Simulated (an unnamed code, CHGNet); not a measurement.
## Rock-salt SnTe (cubic form, which distorts at low temperature): properties by level of theory

Reference values: lattice constant a 6.316 Å (measured, room temperature, not corrected to a static lattice; as tabulated in Maiti et al. (2022), arXiv:2109.01420); formation enthalpy -0.315 ± 0.004 eV/atom (measured, 298 K, copied from a table, unchecked, no zero-point or thermal correction; as tabulated in Wang et al. (2021), doi:10.1038/s41598-021-94550-5).

| level (code) | lattice constant a (Å) | formation enthalpy (eV/atom) |
|---|---|---|
| CHGNet 0.3.0 (CHGNet) | 6.416 | -0.466 |
| LDA (unnamed code) | 6.235 | -0.272 |
| PBEsol (unnamed code) | 6.288 | -0.277 |
| r²SCAN-D4 (unnamed code) | 6.339 | -0.322 |
| r²SCAN+rVV10 (unnamed code) | 6.330 | -0.318 |
| HSE06 (unnamed code) | 6.360 | -0.328 |

Differences from the reference values (errors of the level alone only where the reference is corrected to a static lattice):

```csv
level,lattice constant a (%),formation enthalpy (eV/atom)
CHGNet 0.3.0,+1.58,-0.151
LDA,-1.28,+0.043
PBEsol,-0.44,+0.038
r²SCAN-D4,+0.36,-0.007
r²SCAN+rVV10,+0.22,-0.003
HSE06,+0.70,-0.013
```

Nearest: lattice constant a, not ranked (reference at room or unstated temperature); formation enthalpy, not ranked (one source).

Machine-learned potentials (CHGNet 0.3.0) are trained on DFT data, which may include these solids.

Caveats: hybrids on metals are sensitive to the k mesh and can open a false gap (HSE06); symmetry holds this phase in the static calculation, where it need not be a minimum (LDA, PBEsol, r²SCAN-D4, r²SCAN+rVV10, HSE06); the energies of CHGNet 0.3.0 hold corrections fitted to measured formation enthalpies (CHGNet 0.3.0). The unnamed code's density-functional and Hartree–Fock values are scalar-relativistic unless marked +SOC, with PAW data made under PBE.

Differences are worked out from the printed values.

Computed values are for the static lattice.

The unnamed code is an electronic-structure program.
